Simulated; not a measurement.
# The cluster Cu₂Br+: trial inputs and their diagnosis

3 inputs were typed for the cluster Cu₂Br+. Each is run as it stands; the log then has to tell whether the result can be used.

Method: the settings change from run to run; program: unnamed code, Gaussian basis.

### Step 1. The relaxed structure

The geometry comes from an earlier relaxation with PBE0-D4 in a triple-zeta def2 set; it is a stationary point.

3 atoms, charge 1, spin multiplicity 1.

Atoms are counted from 1 here; the program's logs count them from 0.

Bond lengths: Cu1–Br3 2.285 Å, Cu2–Br3 2.285 Å. Angles: Cu1–Br3–Cu2 105.9°.

### Step 2. Attempt 1

in.yaml reads:

```yaml
crystal:
  periodic: [false, false, false]
  atoms:
    - {symbol: Cu, position_ang: [1.227571, -1.178798, -1.241092]}
    - {symbol: Cu, position_ang: [-0.870029, 1.840754, 0.539886]}
    - {symbol: Br, position_ang: [-0.357541, -0.661956, 0.701206]}
basis:
  gaussian: {orbitals: STO-3G}
total_charge: 2
magnetization: {spin_polarized: true, initial_magnetization: 1}
hamiltonian: {xc: {name: r2SCAN}, dispersion: d3bjatm}
output: {forces: true}
```

Run with:

```
dft run in.yaml --threads 4 --pin off --events-out ev --progress --plain --max-ram 3916MiB
```

Standard output:

```text
Functional definition: r2SCAN
  name "r2SCAN"
  cite "Furness, Kaplan, Ning, Perdew & Sun, J. Phys. Chem. Lett. 11, 8208 (2020) doi:10.1021/acs.jpclett.0c02405"
  cite "Furness, Kaplan, Ning, Perdew & Sun, J. Phys. Chem. Lett. 11, 9248 (2020) doi:10.1021/acs.jpclett.0c03077"
  parent r2scan
  parameter k0 = 0.174
  parameter k1 = 0.065
  parameter a1 = 4.9479
  exchange = r2scan_x(k0 = k0, k1 = k1, a1 = a1)
  correlation = r2scan_c
480 factors; integrals over basis functions are off by at most 5.8e-4 eV
mean field evaluation 1: about -156776.4793 eV, gradient 6.2e1 eV
mean field evaluation 2: about -157200.2439 eV, gradient 9.6e1 eV
mean field evaluation 4: about -157387.4558 eV, gradient 6.8e1 eV
mean field evaluation 8: about -157387.4278 eV, gradient 6.8e1 eV
mean field evaluation 16: about -157520.9027 eV, gradient 1.7e0 eV
mean field evaluation 32: about -157523.7724 eV, gradient 2.1e0 eV
mean field evaluation 64: about -157523.9475 eV, gradient 2.0e-2 eV
mean field evaluation 96: about -157489.5141 eV, gradient 5.6e0 eV
mean field evaluation 128: about -157460.9840 eV, gradient 2.8e1 eV
mean field evaluation 160: about -157523.9456 eV, gradient 7.1e-2 eV
mean field evaluation 192: about -157523.9468 eV, gradient 7.8e-5 eV
mean field evaluation 224: about -157523.9467 eV, gradient 3.4e-6 eV
mean field evaluation 256: about -157522.2251 eV, gradient 1.4e-2 eV
mean field evaluation 288: about -157521.9807 eV, gradient 1.9e0 eV
mean field evaluation 320: about -157522.2253 eV, gradient 1.1e-1 eV
mean field evaluation 352: about -157523.9091 eV, gradient 3.4e-2 eV
mean field evaluation 384: about -157523.9472 eV, gradient 3.2e-6 eV
Error: SIGTERM received: run cancelled behind 391 evaluations of the mean field
```

It took 3 min on 4 threads of Arm Neoverse V2, shared host.

**Diagnosis.** The job was cancelled at its limit on wall time, after 391 evaluations of the mean field. What it printed up to there is unfinished. The size of the job: 3 atoms, 54 basis functions. What to do: restart with a longer limit. The input also asks for charge 2 and multiplicity 2, not those of the species named; set them back first. Its coordinates are also moved off the relaxed structure.

### Step 3. Attempt 2

in.yaml reads:

```yaml
crystal:
  periodic: [false, false, false]
  atoms:
    - {symbol: Cu, position_ang: [1.052203, -1.010399, -1.063793]}
    - {symbol: Cu, position_ang: [-0.745740, 1.577789, 0.462759]}
    - {symbol: Br, position_ang: [-0.306464, -0.567391, 0.601034]}
basis:
  gaussian: {orbitals: "6-31G*"}
total_charge: 1
magnetization: {spin_polarized: true, initial_magnetization: 8}
hamiltonian: {xc: {name: BHLYP}, dispersion: d3bj}
scf: {omitted_lower_state_checks: [starts]}
output: {forces: true}
```

Launched as before.

Standard output, cut to the lines that bear on the results:

```text
Functional definition: BHLYP
  name "BHLYP"
  cite "Becke, J. Chem. Phys. 98, 1372 (1993) doi:10.1063/1.464304"
  cite "Becke, Phys. Rev. A 38, 3098 (1988) doi:10.1103/PhysRevA.38.3098"
  cite "Lee, Yang & Parr, Phys. Rev. B 37, 785 (1988) doi:10.1103/PhysRevB.37.785"
[...]
983 factors; integrals over basis functions are off by at most 5.0e-4 eV
[...]
mean field -159274.50256954 eV, -5853.2300092950 hartree, gradient 8.0e-10 eV, S^2 20.007618; 0 other end points of the search recorded, 0 dependent functions left out
[...]
reference -159274.50270755 eV, -5853.2300143672 hartree; 50, 42 occupied and 57, 65 virtual orbitals, 983 factors
WARN: the results are in doubt because the forces break the atoms' symmetry
Total energy: -159274.68880104 eV, -5853.2368531766 hartree
Atom 0 at     1.052203    -1.010399    -1.063793 Å, force     2.649288    -0.309194    -3.433708 eV/Å
Atom 1 at    -0.745740     1.577789     0.462759 Å, force    -0.424022     3.786155    -0.713197 eV/Å
Atom 2 at    -0.306464    -0.567391     0.601034 Å, force    -2.225266    -3.476961     4.146904 eV/Å
Dipole moment:    -0.517817     0.179627     0.630855 e Å
In doubt: the forces break the atoms' symmetry
Checks for a lower state left out: starts
```

It took 48 s on 4 threads of Arm Neoverse V2, shared host; peak memory 0.64 GiB.

Diagnosis: The run converged, but a converged run isn't a right one. The spin is set far too high for this molecule. Its coordinates are also moved off the relaxed structure (shortest distance 2.19 Å, against 2.29 Å), and have to be restored too. It asks for 8 unpaired electrons; the ground state has 0. Its energy belongs to an excited spin state, not the ground state. Cure: set initial_magnetization back to that of the ground state.

### Step 4. Attempt 3

in.yaml reads:

```yaml
crystal:
  periodic: [false, false, false]
  atoms:
    - {symbol: Cu, position_ang: [1.096045, -1.052499, -1.108118]}
    - {symbol: Cu, position_ang: [-0.776812, 1.643531, 0.482041]}
    - {symbol: Br, position_ang: [-0.319233, -0.591032, 0.626077]}
basis:
  gaussian: {orbitals: def2-SVPD, point_charges: [{charge: 2.00, position_ang: [5.853, -0.595, -0.986]}]}
total_charge: 1
hamiltonian: {xc: {name: HF}}
correlation: {method: mp2, frozen_orbitals: {Cu: 0}}
scf: {omitted_lower_state_checks: [starts]}
output: {forces: true}
```

Same command.

Standard output:

```text
Functional definition: HF
  name "HF"
  cite "Fock, Z. Phys. 61, 126 (1930) doi:10.1007/BF01340294"
  parent pbe
  exchange = exact_x
  correlation = 0
these checks for a lower state are left out or cut short: starts
Error: "frozen_orbitals" has no count for Br
```

It took 0.05 s on 4 threads of Arm Neoverse V2, shared host.

What is wrong: The program refused the input. Frozen orbitals are typed for one element alone, and the program wants a count for each. Cure: leave frozen_orbitals out, or give every element a count that its core really has, and remove the point charge.

### Step 5. Summary

| attempt | level | ended | cause | time |
| --- | --- | --- | --- | --- |
| 1 | r2SCAN/STO-3G | timeout | the time limit | 3 min |
| 2 | BHLYP/6-31G* | converged | the spin is set far too high for this molecule | 48 s |
| 3 | MP2/def2-SVPD | refused | frozen orbitals are typed for one element alone, and the program wants a count for each | 0.05 s |

**Reading.** 1 timeout, 1 converged, 1 refused. A refusal costs next to no computing time. The dangerous case is the input that converges on a wrong geometry, charge, spin, basis or grid: often only a look at the input shows it.
